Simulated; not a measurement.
# NH (triplet): one geometry, many settings at distance N1–H2 = 1.040 Å

What do other methods and options give for NH (triplet) at this geometry, and how long do they take?

Method: the settings change from run to run; program: unnamed code, Gaussian basis.

16 further runs of the same task are left out: 1 for a known fault of the program, 12 that didn't finish, 3 set aside as unsound or not needed.

## 1. What is computed

The geometry derives from a PBE0/def2-TZVP stationary point (not a proven minimum). One bond is set to the value named and the two fragments are kept rigid.

2 atoms, charge 0, spin multiplicity 3.

Atoms are counted from 1 here; the program's logs count them from 0.

Bond lengths: N1–H2 1.040 Å.

Geometry (Å):

```xyz
2

N     0.0000    0.0000    0.0000
H     0.0000    0.0000    1.0397
```

## 2. CCSDT on UHF/def2-mTZVP

File in.yaml:

```yaml
crystal:
  periodic: [false, false, false]
  atoms:
    - {symbol: N, position_ang: [0.000000, 0.000000, 0.000000]}
    - {symbol: H, position_ang: [0.000000, 0.000000, 1.039652]}
basis:
  gaussian: {orbitals: def2-mTZVP, point_charges: [{charge: -1.00, position_ang: [4.787, -0.827, 0.897]}]}
magnetization: {spin_polarized: true, initial_magnetization: 2}
correlation: {method: ccsdt, electrons: all}
scf: {lower_state_search: off}
output: {forces: true}
```

On the command line:

```
dft run in.yaml --threads 1 --pin off --events-out ev --progress --plain --max-ram 2393MiB
```

The log of the run, cut to the lines that bear on the results:

```text
Functional definition: HF
  name "HF"
  cite "Fock, Z. Phys. 61, 126 (1930) doi:10.1007/BF01340294"
  parent pbe
[...]
305 factors; integrals over basis functions are off by at most 2.1e-7 eV
[...]
mean field -1496.08139783 eV, -54.9799772898 hartree, gradient 1.9e-6 eV, S^2 2.016503; 0 other end points of the search recorded, 0 dependent functions left out
reference -1496.08139783 eV, -54.9799772898 hartree; 5, 3 occupied and 17, 19 virtual orbitals, 305 factors
second order -3.35734934 eV of doubles, -0.00000000 eV of singles
cycle   1  -3.75167229 eV  change   -3.9e-1 eV  update   3.9e-2
[...]
cycle  15  -3.96082679 eV  change   -8.2e-7 eV  update   5.2e-7
[...]
Total energy: -1500.04222462 eV, -55.1255349895 hartree
Atom 0 at     0.000000     0.000000     0.000000 Å, force    -0.172391     0.029782    -0.337483 eV/Å
Atom 1 at     0.000000     0.000000     1.039652 Å, force     0.196428    -0.033935     0.299327 eV/Å
Dipole moment:     0.030534    -0.005275     0.361823 e Å
Checks for a lower state left out: starts, cluster_reference, orbital_swaps, neighbouring_geometries, increment
```

It took 9 s on 1 thread of Arm Neoverse N1, shared host.

From the report: ⟨S²⟩ of the determinant 2.017 (pure triplet: 2.00); correlation -3.9608 eV; T1 0.008; largest double amplitude 0.04.

## 3. CCSDT on UHF/def2-SVPD

File in.yaml:

```yaml
crystal:
  periodic: [false, false, false]
  atoms:
    - {symbol: N, position_ang: [0.000000, 0.000000, 0.000000]}
    - {symbol: H, position_ang: [0.000000, 0.000000, 1.039652]}
basis:
  gaussian: {orbitals: def2-SVPD}
magnetization: {spin_polarized: true, initial_magnetization: 2}
correlation: {method: ccsdt, electrons: outside_noble_gas}
output: {forces: true}
```

The command is unchanged.

The log of the run, cut to the lines that bear on the results:

```text
Functional definition: HF
  name "HF"
  cite "Fock, Z. Phys. 61, 126 (1930) doi:10.1007/BF01340294"
  parent pbe
[...]
452 factors; integrals over basis functions are off by at most 1.1e-7 eV
[...]
mean field -1494.39972072 eV, -54.9181767961 hartree, gradient 1.9e-6 eV, S^2 2.017062; 0 other end points of the search recorded, 0 dependent functions left out
1 core orbitals not correlated: weight in the atoms' cores, before any rotation towards them, 1.000 or more for the frozen orbitals, at most 0.000 for the correlated occupied ones
reference -1494.39972072 eV, -54.9181767961 hartree; 4, 2 occupied and 23, 25 virtual orbitals, 452 factors
second order -3.00531750 eV of doubles, -0.00000000 eV of singles
cycle   1  -3.40427314 eV  change   -4.0e-1 eV  update   4.3e-2
[...]
cycle  16  -3.63135083 eV  change    1.8e-7 eV  update   1.3e-7
[...]
Total energy: -1498.03107156 eV, -55.0516264778 hartree
Atom 0 at     0.000000     0.000000     0.000000 Å, force    -0.000000    -0.000000    -0.268411 eV/Å
Atom 1 at     0.000000     0.000000     1.039652 Å, force     0.000000     0.000000     0.268411 eV/Å
Dipole moment:    -0.000000     0.000000     0.315888 e Å
```

It took 12 s on 1 thread of Arm Neoverse N1, shared host.

From the report: ⟨S²⟩ of the determinant 2.017 (pure triplet: 2.00); correlation -3.6314 eV; T1 0.011; largest double amplitude 0.04.

## 4. BCCD(T) on UHF/x2c-TZVPPall

File in.yaml:

```yaml
crystal:
  periodic: [false, false, false]
  atoms:
    - {symbol: N, position_ang: [0.000000, 0.000000, 0.000000]}
    - {symbol: H, position_ang: [0.000000, 0.000000, 1.039652]}
basis:
  gaussian: {orbitals: x2c-TZVPPall}
magnetization: {spin_polarized: true, initial_magnetization: 2}
correlation: {method: bccd_t, electrons: valence}
output: {forces: true}
```

The command is unchanged.

The log of the run, cut to the lines that bear on the results:

```text
Functional definition: HF
  name "HF"
  cite "Fock, Z. Phys. 61, 126 (1930) doi:10.1007/BF01340294"
  parent pbe
[...]
271 factors; integrals over basis functions are off by at most 1.0e-3 eV
[...]
mean field -1496.97177627 eV, -55.0126980938 hartree, gradient 2.5e-6 eV, S^2 2.016177; 0 other end points of the search recorded, 0 dependent functions left out
1 core orbitals not correlated: weight in the atoms' cores, before any rotation towards them, 1.000 or more for the frozen orbitals, at most 0.000 for the correlated occupied ones
reference -1496.97177627 eV, -55.0126980938 hartree; 4, 2 occupied and 40, 42 virtual orbitals, 271 factors
second order -3.70118378 eV of doubles, -0.00000000 eV of singles
cycle   1  -4.08981289 eV  change   -3.9e-1 eV  update   3.7e-2
[...]
cycle  11  -4.22047254 eV  change    7.8e-7 eV  update   1.2e-6
perturbative correction -0.10631665 eV, -0.0039070649 hartree
[...]
Total energy: -1501.29856545 eV, -55.1717046637 hartree
Relativity: scalar
Atom 0 at     0.000000     0.000000     0.000000 Å, force    -0.000000     0.000000     0.032141 eV/Å
Atom 1 at     0.000000     0.000000     1.039652 Å, force     0.000000    -0.000000    -0.032141 eV/Å
Dipole moment:    -0.000000    -0.000000     0.325222 e Å
```

It took 3.2 s on 1 thread of Arm Neoverse N1, shared host.

From the report: ⟨S²⟩ of the determinant 2.016 (pure triplet: 2.00); correlation -4.3268 eV; largest double amplitude 0.04.

## 5. CASSCF(4,8)/def2-TZVP

File in.yaml:

```yaml
crystal:
  periodic: [false, false, false]
  atoms:
    - {symbol: N, position_ang: [0.000000, 0.000000, 0.000000]}
    - {symbol: H, position_ang: [0.000000, 0.000000, 1.039652]}
basis:
  gaussian: {orbitals: def2-TZVP, point_charges: [{charge: 1.00, position_ang: [4.906, -0.046, -0.338]}]}
magnetization: {spin_polarized: false, initial_magnetization: 2}
correlation: {active_space: {window: {electrons: 4, orbitals: 8}}}
scf: {lower_state_search: full}
```

Launched as before.

The log of the run:

```text
Functional definition: HF
  name "HF"
  cite "Fock, Z. Phys. 61, 126 (1930) doi:10.1007/BF01340294"
  parent pbe
  exchange = exact_x
  correlation = 0
247 factors; integrals over basis functions are off by at most 1.0e-3 eV
mean field evaluation 1: about -1495.6015 eV, gradient 9.1e0 eV
mean field evaluation 2: about -1495.6013 eV, gradient 9.1e0 eV
mean field evaluation 4: about -1495.9780 eV, gradient 7.4e-1 eV
mean field evaluation 8: about -1495.9809 eV, gradient 9.1e-4 eV
mean field evaluation 16: about -1482.8390 eV, gradient 3.5e1 eV
mean field evaluation 32: about -1495.9779 eV, gradient 7.5e-1 eV
mean field evaluation 64: about -1490.5497 eV, gradient 4.7e1 eV
mean field -1495.98085225 eV, -54.9762823078 hartree, gradient 2.8e-6 eV, S^2 2.000000; 5 other end points of the search recorded, 0 dependent functions left out
reference -1495.98085225 eV, -54.9762823078 hartree; 5, 3 occupied and 32, 34 virtual orbitals, 247 factors
state -1497.41019250 eV, -55.0288095934 hartree
Total energy: -1497.41019250 eV, -55.0288095934 hartree
```

It took 2.3 s on 1 thread of Arm Neoverse N1, shared host.

From the report: 784 determinants; active occupations 1.97, 1.00, 1.00, 0.01, 0.01, 0.01, 0.01, 0.00.

## 6. CCSD(T) on UHF/cc-pVTZ-DK

File in.yaml:

```yaml
crystal:
  periodic: [false, false, false]
  atoms:
    - {symbol: N, position_ang: [0.000000, 0.000000, 0.000000]}
    - {symbol: H, position_ang: [0.000000, 0.000000, 1.039652]}
basis:
  gaussian: {orbitals: cc-pVTZ-DK, fitting: {mean_field: def2-universal-jkfit}}
magnetization: {spin_polarized: true, initial_magnetization: 2}
correlation: {method: ccsd_t, electrons: all, diis_vectors: 4}
accuracy: high
scf: {lower_state_search: off}
```

Same command.

The log of the run, cut to the lines that bear on the results:

```text
Functional definition: HF
  name "HF"
  cite "Fock, Z. Phys. 61, 126 (1930) doi:10.1007/BF01340294"
  parent pbe
[...]
95 factors; integrals over basis functions are off by at most 9.5e-1 eV
[...]
mean field -1496.90412610 eV, -55.0102119962 hartree, gradient 1.3e-8 eV, S^2 2.015409; 0 other end points of the search recorded, 0 dependent functions left out
reference -1496.90412610 eV, -55.0102119962 hartree; 5, 3 occupied and 39, 41 virtual orbitals, 95 factors
second order -4.03815696 eV of doubles, -0.00000000 eV of singles
cycle   1  -4.42218210 eV  change   -3.8e-1 eV  update   3.6e-2
[...]
cycle  22  -4.56132939 eV  change  -3.0e-10 eV  update  3.8e-10
perturbative correction -0.10666966 eV, -0.0039200377 hartree
Total energy: -1501.57212515 eV, -55.1817577971 hartree
Relativity: scalar
Checks for a lower state left out: stability, starts, cluster_reference, orbital_swaps, neighbouring_geometries, increment
```

It took 1.2 s on 1 thread of Arm Neoverse N1, shared host.

From the report: ⟨S²⟩ of the determinant 2.015 (pure triplet: 2.00); correlation -4.6680 eV; T1 0.008; largest double amplitude 0.04.

## 7. HF/def2-SVP

File in.yaml:

```yaml
crystal:
  periodic: [false, false, false]
  atoms:
    - {symbol: N, position_ang: [0.000000, 0.000000, 0.000000]}
    - {symbol: H, position_ang: [0.000000, 0.000000, 1.039652]}
basis:
  gaussian: {orbitals: def2-SVP}
magnetization: {spin_polarized: true, initial_magnetization: 2}
hamiltonian: {xc: hf}
output: {orbitals: {seedname: orbitals}}
```

The command is unchanged.

The log of the run:

```text
Functional definition: HF
  name "HF"
  cite "Fock, Z. Phys. 61, 126 (1930) doi:10.1007/BF01340294"
  parent pbe
  exchange = exact_x
  correlation = 0
195 factors; integrals over basis functions are off by at most 9.5e-4 eV
mean field evaluation 1: about -1493.9566 eV, gradient 7.8e0 eV
mean field evaluation 2: about -1493.9569 eV, gradient 7.8e0 eV
mean field evaluation 4: about -1494.2969 eV, gradient 5.7e-1 eV
mean field evaluation 8: about -1494.2999 eV, gradient 1.3e-5 eV
mean field -1494.29990840 eV, -54.9145087607 hartree, gradient 1.9e-5 eV, S^2 2.014688; 0 other end points of the search recorded, 0 dependent functions left out
reference -1494.29990840 eV, -54.9145087607 hartree; 5, 3 occupied and 14, 16 virtual orbitals, 195 factors
Total energy: -1494.29990840 eV, -54.9145087607 hartree
```

It took 0.12 s on 1 thread of Arm Neoverse N1, shared host.

From the report: ⟨S²⟩ of the determinant 2.015 (pure triplet: 2.00).

## 8. CCSDT(Q)/B on UHF/6-31G*

File in.yaml:

```yaml
crystal:
  periodic: [false, false, false]
  atoms:
    - {symbol: N, position_ang: [0.000000, 0.000000, 0.000000]}
    - {symbol: H, position_ang: [0.000000, 0.000000, 1.039652]}
basis:
  gaussian: {orbitals: "6-31G*"}
magnetization: {spin_polarized: true, initial_magnetization: 2}
correlation: {method: ccsdt_q_b, electrons: valence}
accuracy: high
```

Same command.

The log of the run, cut to the lines that bear on the results:

```text
Functional definition: HF
  name "HF"
  cite "Fock, Z. Phys. 61, 126 (1930) doi:10.1007/BF01340294"
  parent pbe
[...]
272 factors; integrals over basis functions are off by at most 2.6e-9 eV
[...]
mean field -1495.51688568 eV, -54.9592318511 hartree, gradient 2.2e-8 eV, S^2 2.014368; 1 other end points of the search recorded, 0 dependent functions left out
1 core orbitals not correlated: weight in the atoms' cores, before any rotation towards them, 1.000 or more for the frozen orbitals, at most 0.000 for the correlated occupied ones
reference -1495.51688568 eV, -54.9592318511 hartree; 4, 2 occupied and 12, 14 virtual orbitals, 272 factors
second order -2.70879007 eV of doubles, -0.00000000 eV of singles
cycle   1  -3.09729694 eV  change   -3.9e-1 eV  update   3.7e-2
[...]
cycle  20  -3.27443944 eV  change  -3.8e-10 eV  update  1.9e-10
perturbative correction -0.00308733 eV, -0.0001134572 hartree
Total energy: -1498.79441244 eV, -55.0796787380 hartree
```

Run time: 2.4 s. Hardware: 1 thread of Arm Neoverse N1, shared host.

From the report: ⟨S²⟩ of the determinant 2.014 (pure triplet: 2.00); correlation -3.2775 eV; T1 0.008; largest double amplitude 0.05.

## 9. CCSD on UHF/def2-SVPD

File in.yaml:

```yaml
crystal:
  periodic: [false, false, false]
  atoms:
    - {symbol: N, position_ang: [0.000000, 0.000000, 0.000000]}
    - {symbol: H, position_ang: [0.000000, 0.000000, 1.039652]}
basis:
  gaussian: {orbitals: def2-SVPD}
magnetization: {spin_polarized: true, initial_magnetization: 2}
correlation: {method: ccsd, electrons: valence}
```

Launched as before.

The log of the run, cut to the lines that bear on the results:

```text
Functional definition: HF
  name "HF"
  cite "Fock, Z. Phys. 61, 126 (1930) doi:10.1007/BF01340294"
  parent pbe
[...]
273 factors; integrals over basis functions are off by at most 1.6e-3 eV
[...]
mean field -1494.39972044 eV, -54.9181767855 hartree, gradient 1.9e-6 eV, S^2 2.017062; 0 other end points of the search recorded, 0 dependent functions left out
1 core orbitals not correlated: weight in the atoms' cores, before any rotation towards them, 1.000 or more for the frozen orbitals, at most 0.000 for the correlated occupied ones
reference -1494.39972044 eV, -54.9181767855 hartree; 4, 2 occupied and 23, 25 virtual orbitals, 273 factors
second order -3.00531235 eV of doubles, -0.00000000 eV of singles
cycle   1  -3.40427380 eV  change   -4.0e-1 eV  update   3.9e-2
[...]
cycle  10  -3.55313649 eV  change   -1.7e-6 eV  update   5.0e-6
Total energy: -1497.95285693 eV, -55.0487521431 hartree
```

Run time: 0.42 s. Hardware: 1 thread of Arm Neoverse N1, shared host.

From the report: ⟨S²⟩ of the determinant 2.017 (pure triplet: 2.00); correlation -3.5531 eV; T1 0.012; largest double amplitude 0.04.

## 10. BCCD(T) on UHF/aug-cc-pVDZ

File in.yaml:

```yaml
crystal:
  periodic: [false, false, false]
  atoms:
    - {symbol: N, position_ang: [0.000000, 0.000000, 0.000000]}
    - {symbol: H, position_ang: [0.000000, 0.000000, 1.039652]}
basis:
  gaussian: {orbitals: aug-cc-pVDZ}
magnetization: {spin_polarized: true, initial_magnetization: 2}
correlation: {method: bccd_t, electrons: all}
scf: {omitted_lower_state_checks: [cluster_reference]}
```

Launched as before.

The log of the run, cut to the lines that bear on the results:

```text
Functional definition: HF
  name "HF"
  cite "Fock, Z. Phys. 61, 126 (1930) doi:10.1007/BF01340294"
  parent pbe
[...]
315 factors; integrals over basis functions are off by at most 9.1e-4 eV
[...]
mean field -1495.86269169 eV, -54.9719399874 hartree, gradient 1.6e-6 eV, S^2 2.016105; 0 other end points of the search recorded, 0 dependent functions left out
reference -1495.86269169 eV, -54.9719399874 hartree; 5, 3 occupied and 27, 29 virtual orbitals, 315 factors
second order -3.06480133 eV of doubles, -0.00000000 eV of singles
cycle   1  -3.47628906 eV  change   -4.1e-1 eV  update   4.1e-2
[...]
cycle  10  -3.61709755 eV  change   -6.2e-7 eV  update   7.3e-6
perturbative correction -0.07160691 eV, -0.0026315054 hartree
Total energy: -1499.55139615 eV, -55.1074973761 hartree
Checks for a lower state left out: cluster_reference
```

It took 0.96 s on 1 thread of Arm Neoverse N1, shared host.

From the report: ⟨S²⟩ of the determinant 2.016 (pure triplet: 2.00); correlation -3.6887 eV; largest double amplitude 0.03.

## 11. The runs in one table

```tsv
level	correlated	functions	energy (eV)	time
CCSDT on UHF/def2-mTZVP (beside a point charge)	all	22	-1500.0422	9 s
CCSDT on UHF/def2-SVPD	outside noble gas	28	-1498.0311	12 s
BCCD(T) on UHF/x2c-TZVPPall	valence	45	-1501.2986	3.2 s
CASSCF(4,8)/def2-TZVP (beside a point charge)		37	-1497.4102	2.3 s
CCSD(T) on UHF/cc-pVTZ-DK	all	44	-1501.5721	1.2 s
HF/def2-SVP		19	-1494.2999	0.12 s
CCSDT(Q)/B on UHF/6-31G*	valence	17	-1498.7944	2.4 s
CCSD on UHF/def2-SVPD	valence	28	-1497.9529	0.42 s
BCCD(T) on UHF/aug-cc-pVDZ	all	32	-1499.5514	0.96 s
```

## 12. Summary of results

```
quantity                         value
    runs                             9
quickest           HF/def2-SVP, 0.12 s
 slowest  CCSDT on UHF/def2-SVPD, 12 s
```

In words: Total energies in different bases, with other cores or another treatment of relativity can't be set against each other. CCSDT on UHF/def2-SVPD took 96 times as long as HF/def2-SVP; the jobs differ in more than the method.
